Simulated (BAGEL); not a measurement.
**H2S (hydrogen sulfide): PBE0/aug-cc-pVTZ (density fitting with qzvpp-jkfit)**

What is the energy change on altering one bond length of H2S (hydrogen sulfide) at PBE0/aug-cc-pVTZ (density fitting with qzvpp-jkfit)? 

Program for the calculation: BAGEL 1.2.2.

13 further runs of the same task are left out: 13 set aside as unsound or not needed.

**What was measured.**

From NIST CCCBDB, for the gas: dipole moment 0.97 D.

The results are compared with them further down.

**1. The molecule**

H2S: 3 atoms, total charge 0, spin state singlet. SMILES: `S`. The shape is that of a PBE0-D4/def2-TZVP optimisation.

Bond lengths: S1–H2 1.341 Å, S1–H3 1.341 Å. Angles: H2–S1–H3 92.3°.

**2. The energy at PBE0/aug-cc-pVTZ (density fitting with qzvpp-jkfit)**

File calc.json:

```json
{ "bagel" : [

{
  "title" : "molecule",
  "basis" : "aug-cc-pvtz.json",
  "df_basis" : "qzvpp-jkfit",
  "angstrom" : "true",
  "geometry" : [
    { "atom" : "S", "xyz" : [    0.495500,   -0.280600,    0.243900 ] },
    { "atom" : "H", "xyz" : [    0.097900,    0.997700,    0.162400 ] },
    { "atom" : "H", "xyz" : [   -0.593400,   -0.717100,   -0.406300 ] }
  ]
},
{
  "title" : "ks",
  "xc_func" : "pbe0"
},
{
  "title" : "print",
  "file" : "orbitals.molden",
  "orbitals" : "true"
}

]}
```

The basis set aug-cc-pVTZ is read from a file made from the Basis Set Exchange's data (not shown).

Started as:

```
$ BAGEL_NUM_THREADS=1 BAGEL calc.json > calc.out
```

Log:

```text
* using 1 threads per process

  ===============================================================
  ===============================================================

  *** Geometry ***

  { "atom" : "S", "xyz" : [      0.936359,     -0.530257,      0.460904 ] },
  { "atom" : "H", "xyz" : [      0.185004,      1.885380,      0.306892 ] },
  { "atom" : "H", "xyz" : [     -1.121363,     -1.355123,     -0.767796 ] },

  Number of auxiliary basis functions:      164

  Since a DF basis is specified, we compute 2- and 3-index integrals:
    o Being stored without compression. Storage requirement is 0.012 GB

  Number of basis functions:       96
  Number of electrons      :       18

    * METHOD: MOLECULE                             0.07

  *** Kohn-Sham DFT ***

    * Removing 3075 points whose weight is below 1.00e-10
    * Grid points: 41643

  === Nuclear Repulsion ===
    12.8990794789

       - DIIS with orbital gradients will be used.

  === KS iteration (pbe0 / aug-cc-pvtz.json) ===
      0       -381.43163275          0.07193630           0.18
      1       -390.63719666          0.15896351           0.13
      2       -395.26918243          0.08180623           0.12
      3       -398.92116045          0.03523937           0.11
      4       -399.25176349          0.00767201           0.11
      5       -399.26591824          0.00314287           0.14
      6       -399.26803649          0.00018656           0.21
      7       -399.26804566          0.00001915           0.21
      8       -399.26804578          0.00000106           0.17
      9       -399.26804578          0.00000021           0.14
     10       -399.26804578          0.00000015           0.14
     11       -399.26804578          0.00000002           0.14
     12       -399.26804578          0.00000000           0.14
    * SCF iteration converged.

    * Permanent dipole moment:
           (    0.327135,    -0.185277,     0.161029) a.u.

    * METHOD: KS                                   2.28

    * METHOD: PRINT                                0.02

  ===============================================================
```

It took 2.7 s on 1 thread of Intel Xeon Platinum 8259CL at 2.50GHz (Skylake/Cascade Lake), shared host; peak memory 0.2 GiB.

**3. The distorted shape, same level**

File dft.json:

```json
{ "bagel": [

{
  "title": "molecule",
  "basis": "aug-cc-pvtz.json",
  "df_basis": "qzvpp-jkfit",
  "angstrom": "true",
  "geometry": [
    { "atom": "S", "xyz": [    0.822132,   -0.149665,    0.438938 ] },
    { "atom": "H", "xyz": [    0.424532,    1.128635,    0.357438 ] },
    { "atom": "H", "xyz": [   -0.593400,   -0.717100,   -0.406300 ] }
  ]
},
{ "title": "ks", "xc_func": "pbe0" },
{ "title": "print", "file": "orbitals.molden", "orbitals": "true" }

]}
```

The basis set aug-cc-pVTZ is read from a file made from the Basis Set Exchange's data (not shown).

Started as:

```
$ BAGEL_NUM_THREADS=1 BAGEL dft.json > dft.out
```

Log:

```text
* using 1 threads per process

  ===============================================================
  ===============================================================

  *** Geometry ***

  { "atom" : "S", "xyz" : [      1.553604,     -0.282826,      0.829473 ] },
  { "atom" : "H", "xyz" : [      0.802249,      2.132811,      0.675460 ] },
  { "atom" : "H", "xyz" : [     -1.121363,     -1.355123,     -0.767796 ] },

  Number of auxiliary basis functions:      164

  Since a DF basis is specified, we compute 2- and 3-index integrals:
    o Being stored without compression. Storage requirement is 0.012 GB

  Number of basis functions:       96
  Number of electrons      :       18

    * METHOD: MOLECULE                             0.08

  *** Kohn-Sham DFT ***

    * Removing 2721 points whose weight is below 1.00e-10
    * Grid points: 41997

  === Nuclear Repulsion ===
    11.4049361818

       - DIIS with orbital gradients will be used.

  === KS iteration (pbe0 / aug-cc-pvtz.json) ===
      0       -381.68915792          0.06442062           0.14
      1       -390.56588325          0.14664276           0.13
      2       -394.94563733          0.07523712           0.11
      3       -398.60249354          0.04336102           0.12
      4       -399.19383288          0.00925173           0.12
      5       -399.21596437          0.00620847           0.11
      6       -399.22480975          0.00154683           0.16
      7       -399.22534264          0.00057648           0.13
      8       -399.22543514          0.00004304           0.12
      9       -399.22543576          0.00000910           0.11
     10       -399.22543579          0.00000083           0.12
     11       -399.22543579          0.00000026           0.12
     12       -399.22543579          0.00000006           0.13
     13       -399.22543579          0.00000002           0.12
     14       -399.22543579          0.00000000           0.11
    * SCF iteration converged.

    * Permanent dipole moment:
           (    0.322356,    -0.186460,     0.158239) a.u.

    * METHOD: KS                                   2.18

    * METHOD: PRINT                                0.02

  ===============================================================
```

It took 2.5 s on 1 thread of Intel Xeon Platinum 8259CL at 2.50GHz (Skylake/Cascade Lake), shared host; peak memory 0.2 GiB.

**4. Summary of results**

Level: PBE0/aug-cc-pVTZ (density fitting with qzvpp-jkfit).

| quantity | value |
| --- | --- |
| first shape: total energy | -399.26805 Eh |
| first shape: dipole moment | 1.04 D |
| first shape: HOMO energy | -7.57 eV |
| first shape: LUMO energy | -0.32 eV |
| first shape: HOMO–LUMO gap | 7.25 eV |
| distorted shape: total energy | -399.22544 Eh |
| distorted shape: dipole moment | 1.03 D |
| distorted shape: HOMO energy | -7.52 eV |
| distorted shape: LUMO energy | -1.86 eV |
| distorted shape: HOMO–LUMO gap | 5.66 eV |
| energy change with the S1–H3 bond stretched from 1.341 to 1.744 Å | 1.159 eV |

In words: With the S1–H3 bond stretched from 1.341 to 1.744 Å the energy rises by 1.16 eV (112 kJ/mol). The measured dipole moment is 0.97 D (NIST CCCBDB); the computed value is 0.07 D (7 %) too high.
